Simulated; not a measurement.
# MgNH (triplet): RPA-PBE over a scan of the angle Mg2–N1–H3, 6-31G

How well do these functionals follow the top wave-function level for MgNH (triplet) over a scan of the angle Mg2–N1–H3?

Program: an electronic-structure code, Gaussian basis. Level of theory: 6-31G, all electrons in the functionals, frozen cores in the correlation of double hybrids and RPA. These are calculated values, not measurements.

To be run: RPA-PBE, at 70.5°; 84.9°; 107.3°; 124.9°; 141.7°; 156.8°; 180.0°.

23 further runs of the same task are left out: 14 for a known fault of the program, 5 that didn't finish, 4 set aside as unsound or not needed.

### Step 1. The geometry

The geometry derives from a PBE0/def2-TZVP stationary point (not a proven minimum). One angle is set to the value named; bond lengths are kept.

3 atoms, charge 0, spin multiplicity 3.

Atoms are counted from 1 here; the program's logs count them from 0.

Bond lengths: N1–Mg2 1.882 Å, N1–H3 1.011 Å. Angles: Mg2–N1–H3 180.0°.

Geometry (Å):

```xyz
3
charge 0, multiplicity 3
N     0.0000    0.0000    0.2902
Mg    0.0000    0.0000   -1.5915
H     0.0000    0.0000    1.3012
```

No dispersion term is added.

The geometry shown and the zero of energy belong to the point 180.0°. The yardstick, FCI, and other wave-function levels (R restricted, U unrestricted, valence and pair active spaces) come from earlier runs.

### Step 2. RPA-PBE, 70.5°

Contents of in.yaml:

```yaml
crystal:
  periodic: [false, false, false]
  atoms:
    - {symbol: N, position_ang: [-0.971043, 0.000000, 0.656350]}
    - {symbol: Mg, position_ang: [0.565632, 0.000000, -0.429664]}
    - {symbol: H, position_ang: [-0.145418, 0.000000, 1.239844]}
basis:
  gaussian: {orbitals: 6-31G}
magnetization: {spin_polarized: true, initial_magnetization: 2}
hamiltonian: {xc: {name: PBE}}
correlation: {method: rpa, electrons: outside_noble_gas}
```

The run is started by

```
$ dft run in.yaml --threads 1 --pin off --events-out ev --progress --plain --max-ram 2393MiB
```

What it wrote:

```text
Functional definition: PBE
  name "PBE"
  cite "Perdew, Burke & Ernzerhof, Phys. Rev. Lett. 77, 3865 (1996) doi:10.1103/PhysRevLett.77.3865"
  parent pbe
  parameter kappa = 0.804
  parameter beta = 0.06672455060314922
  exchange = pbe_x(kappa = kappa, mu = beta*pi^2/3)
  correlation = pbe_c(beta = beta)
297 factors; integrals over basis functions are off by at most 2.3e-4 eV
mean field evaluation 1: about -6934.4335 eV, gradient 3.5e1 eV
mean field evaluation 2: about -6934.4288 eV, gradient 3.5e1 eV
mean field evaluation 4: about -6940.1071 eV, gradient 8.2e0 eV
mean field evaluation 8: about -6940.9485 eV, gradient 1.7e-1 eV
mean field evaluation 16: about -6940.9460 eV, gradient 3.6e-5 eV
mean field evaluation 32: about -6940.9406 eV, gradient 3.7e-1 eV
mean field evaluation 64: about -6897.6247 eV, gradient 2.9e1 eV
mean field -6940.94602703 eV, -255.0750617510 hartree, gradient 5.1e-6 eV, S^2 2.003314; 5 other end points of the search recorded, 0 dependent functions left out
6 core orbitals not correlated: weight in the atoms' cores, before any rotation towards them, 1.000 or more for the frozen orbitals, at most 0.000 for the correlated occupied ones
reference -6924.88845281 eV, -254.4849567829 hartree; 5, 3 occupied and 13, 15 virtual orbitals, 297 factors
Total energy: -6930.15226205 eV, -254.6783982044 hartree
```

Run time: 1.5 s. Hardware: 1 thread of Intel Xeon at 2.60GHz, shared host.

From the report: ⟨S²⟩ of the determinant 2.003 (pure triplet: 2.00).

### Step 3. RPA-PBE, 84.9°

Contents of in.yaml:

```yaml
crystal:
  periodic: [false, false, false]
  atoms:
    - {symbol: N, position_ang: [-0.877374, 0.000000, 0.767573]}
    - {symbol: Mg, position_ang: [0.511070, 0.000000, -0.502474]}
    - {symbol: H, position_ang: [-0.131391, 0.000000, 1.449944]}
basis:
  gaussian: {orbitals: 6-31G}
magnetization: {spin_polarized: true, initial_magnetization: 2}
hamiltonian: {xc: {name: PBE}}
correlation: {method: rpa, electrons: outside_noble_gas}
```

The command is unchanged.

What it wrote, shortened:

```text
Functional definition: PBE
  name "PBE"
  cite "Perdew, Burke & Ernzerhof, Phys. Rev. Lett. 77, 3865 (1996) doi:10.1103/PhysRevLett.77.3865"
  parent pbe
[...]
297 factors; integrals over basis functions are off by at most 2.5e-4 eV
[...]
mean field -6941.37400791 eV, -255.0907897584 hartree, gradient 5.0e-6 eV, S^2 2.003456; 5 other end points of the search recorded, 0 dependent functions left out
6 core orbitals not correlated: weight in the atoms' cores, before any rotation towards them, 1.000 or more for the frozen orbitals, at most 0.000 for the correlated occupied ones
reference -6925.39538442 eV, -254.5035861759 hartree; 5, 3 occupied and 13, 15 virtual orbitals, 297 factors
Total energy: -6930.58201155 eV, -254.6941912074 hartree
```

Run time: 1.6 s. Hardware: 1 thread of Intel Xeon at 2.60GHz, shared host.

From the report: ⟨S²⟩ of the determinant 2.003 (pure triplet: 2.00).

### Step 4. RPA-PBE, 107.3°

Contents of in.yaml:

```yaml
crystal:
  periodic: [false, false, false]
  atoms:
    - {symbol: N, position_ang: [-0.704780, 0.000000, 0.915942]}
    - {symbol: Mg, position_ang: [0.410534, 0.000000, -0.599600]}
    - {symbol: H, position_ang: [-0.105544, 0.000000, 1.730213]}
basis:
  gaussian: {orbitals: 6-31G}
magnetization: {spin_polarized: true, initial_magnetization: 2}
hamiltonian: {xc: {name: PBE}}
correlation: {method: rpa, electrons: outside_noble_gas}
```

The command is unchanged.

What it wrote, shortened:

```text
Functional definition: PBE
  name "PBE"
  cite "Perdew, Burke & Ernzerhof, Phys. Rev. Lett. 77, 3865 (1996) doi:10.1103/PhysRevLett.77.3865"
  parent pbe
[...]
297 factors; integrals over basis functions are off by at most 2.9e-4 eV
[...]
mean field -6941.72533892 eV, -255.1037009349 hartree, gradient 9.0e-6 eV, S^2 2.004194; 5 other end points of the search recorded, 0 dependent functions left out
6 core orbitals not correlated: weight in the atoms' cores, before any rotation towards them, 1.000 or more for the frozen orbitals, at most 0.000 for the correlated occupied ones
reference -6925.86041069 eV, -254.5206755760 hartree; 5, 3 occupied and 13, 15 virtual orbitals, 297 factors
Total energy: -6930.95985372 eV, -254.7080766509 hartree
```

It took 1.6 s on 1 thread of Intel Xeon at 2.60GHz, shared host.

From the report: ⟨S²⟩ of the determinant 2.004 (pure triplet: 2.00).

### Step 5. RPA-PBE, 124.9°

Contents of in.yaml:

```yaml
crystal:
  periodic: [false, false, false]
  atoms:
    - {symbol: N, position_ang: [-0.549971, 0.000000, 1.008282]}
    - {symbol: Mg, position_ang: [0.320358, 0.000000, -0.660048]}
    - {symbol: H, position_ang: [-0.082361, 0.000000, 1.904642]}
basis:
  gaussian: {orbitals: 6-31G}
magnetization: {spin_polarized: true, initial_magnetization: 2}
hamiltonian: {xc: {name: PBE}}
correlation: {method: rpa, electrons: outside_noble_gas}
```

The command is unchanged.

What it wrote, shortened:

```text
Functional definition: PBE
  name "PBE"
  cite "Perdew, Burke & Ernzerhof, Phys. Rev. Lett. 77, 3865 (1996) doi:10.1103/PhysRevLett.77.3865"
  parent pbe
[...]
297 factors; integrals over basis functions are off by at most 3.0e-4 eV
[...]
mean field -6941.85717699 eV, -255.1085458947 hartree, gradient 3.5e-7 eV, S^2 2.004254; 6 other end points of the search recorded, 0 dependent functions left out
6 core orbitals not correlated: weight in the atoms' cores, before any rotation towards them, 1.000 or more for the frozen orbitals, at most 0.000 for the correlated occupied ones
reference -6926.07652451 eV, -254.5286176123 hartree; 5, 3 occupied and 13, 15 virtual orbitals, 297 factors
Total energy: -6931.12169801 eV, -254.7140243189 hartree
```

It took 2 s on 1 thread of Intel Xeon at 2.60GHz, shared host.

From the report: ⟨S²⟩ of the determinant 2.004 (pure triplet: 2.00).

### Step 6. RPA-PBE, 141.7°

Contents of in.yaml:

```yaml
crystal:
  periodic: [false, false, false]
  atoms:
    - {symbol: N, position_ang: [-0.316309, 0.000000, 0.274173]}
    - {symbol: Mg, position_ang: [0.300968, 0.000000, -1.503400]}
    - {symbol: H, position_ang: [0.015341, 0.000000, 1.229227]}
basis:
  gaussian: {orbitals: 6-31G}
magnetization: {spin_polarized: true, initial_magnetization: 2}
hamiltonian: {xc: {name: PBE}}
correlation: {method: rpa, electrons: outside_noble_gas}
```

Launched as before.

What it wrote, shortened:

```text
Functional definition: PBE
  name "PBE"
  cite "Perdew, Burke & Ernzerhof, Phys. Rev. Lett. 77, 3865 (1996) doi:10.1103/PhysRevLett.77.3865"
  parent pbe
[...]
296 factors; integrals over basis functions are off by at most 3.1e-4 eV
[...]
mean field -6941.90555553 eV, -255.1103237730 hartree, gradient 1.6e-6 eV, S^2 2.003432; 6 other end points of the search recorded, 0 dependent functions left out
6 core orbitals not correlated: weight in the atoms' cores, before any rotation towards them, 1.000 or more for the frozen orbitals, at most 0.000 for the correlated occupied ones
reference -6926.21130595 eV, -254.5335707392 hartree; 5, 3 occupied and 13, 15 virtual orbitals, 296 factors
Total energy: -6931.19455994 eV, -254.7167019452 hartree
```

It took 2.1 s on 1 thread of Intel Xeon at 2.60GHz, shared host.

From the report: ⟨S²⟩ of the determinant 2.003 (pure triplet: 2.00).

### Step 7. RPA-PBE, 156.8°

Contents of in.yaml:

```yaml
crystal:
  periodic: [false, false, false]
  atoms:
    - {symbol: N, position_ang: [-0.193886, 0.000000, 0.284305]}
    - {symbol: Mg, position_ang: [0.184482, 0.000000, -1.558961]}
    - {symbol: H, position_ang: [0.009404, 0.000000, 1.274656]}
basis:
  gaussian: {orbitals: 6-31G}
magnetization: {spin_polarized: true, initial_magnetization: 2}
hamiltonian: {xc: {name: PBE}}
correlation: {method: rpa, electrons: outside_noble_gas}
```

Launched as before.

What it wrote, shortened:

```text
Functional definition: PBE
  name "PBE"
  cite "Perdew, Burke & Ernzerhof, Phys. Rev. Lett. 77, 3865 (1996) doi:10.1103/PhysRevLett.77.3865"
  parent pbe
[...]
296 factors; integrals over basis functions are off by at most 3.0e-4 eV
[...]
mean field -6941.90844547 eV, -255.1104299765 hartree, gradient 5.1e-7 eV, S^2 2.002237; 6 other end points of the search recorded, 0 dependent functions left out
6 core orbitals not correlated: weight in the atoms' cores, before any rotation towards them, 1.000 or more for the frozen orbitals, at most 0.000 for the correlated occupied ones
reference -6926.30255008 eV, -254.5369238988 hartree; 5, 3 occupied and 13, 15 virtual orbitals, 296 factors
Total energy: -6931.21267951 eV, -254.7173678275 hartree
```

It took 2.2 s on 1 thread of Intel Xeon at 2.60GHz, shared host.

From the report: ⟨S²⟩ of the determinant 2.002 (pure triplet: 2.00).

### Step 8. RPA-PBE, 180.0°

Contents of in.yaml:

```yaml
crystal:
  periodic: [false, false, false]
  atoms:
    - {symbol: N, position_ang: [0.000000, 0.000000, 0.290233]}
    - {symbol: Mg, position_ang: [0.000000, 0.000000, -1.591467]}
    - {symbol: H, position_ang: [0.000000, 0.000000, 1.301233]}
basis:
  gaussian: {orbitals: 6-31G}
magnetization: {spin_polarized: true, initial_magnetization: 2}
hamiltonian: {xc: {name: PBE}}
correlation: {method: rpa, electrons: outside_noble_gas}
```

Same command.

What it wrote, shortened:

```text
Functional definition: PBE
  name "PBE"
  cite "Perdew, Burke & Ernzerhof, Phys. Rev. Lett. 77, 3865 (1996) doi:10.1103/PhysRevLett.77.3865"
  parent pbe
[...]
296 factors; integrals over basis functions are off by at most 2.7e-4 eV
[...]
mean field -6941.89616318 eV, -255.1099786107 hartree, gradient 5.6e-7 eV, S^2 2.001252; 4 other end points of the search recorded, 0 dependent functions left out
6 core orbitals not correlated: weight in the atoms' cores, before any rotation towards them, 1.000 or more for the frozen orbitals, at most 0.000 for the correlated occupied ones
reference -6926.38497266 eV, -254.5399528730 hartree; 5, 3 occupied and 13, 15 virtual orbitals, 296 factors
Total energy: -6931.21070286 eV, -254.7172951868 hartree
```

It took 1.7 s on 1 thread of Intel Xeon at 2.60GHz, shared host.

From the report: ⟨S²⟩ of the determinant 2.001 (pure triplet: 2.00).

### Step 9. Against the wave-function levels

The yardstick is full CI for this spin, exact in this basis with these frozen cores. It comes from earlier runs at the same points. Energies in kJ/mol, counted from 180.0°; blanks weren't run or aren't comparable.

```tsv
level	70.5°	84.9°	107.3°	124.9°	141.7°	156.8°	180.0°
FCI	115.4	72.8	33.8	15.6	5.8	1.6	0.0
RPA-PBE	102.1	60.7	24.2	8.6	1.6	-0.2	0.0
```

Largest miss and mean time a point (FCI took 20 s a point; shared hosts):

```tsv
level	largest miss (kJ/mol)	where	time a point
RPA-PBE	-13.3	70.5°	1.8 s
```

### Step 10. What came out

```
             quantity                 value
span of the FCI curve          115.4 kJ/mol
largest miss, RPA-PBE  -13.3 kJ/mol (70.5°)
```

In words: RPA-PBE strays by up to 13.3 kJ/mol, at 70.5°. Functionals and the yardstick converge differently with the basis, so part of each miss in 6-31G is the basis.
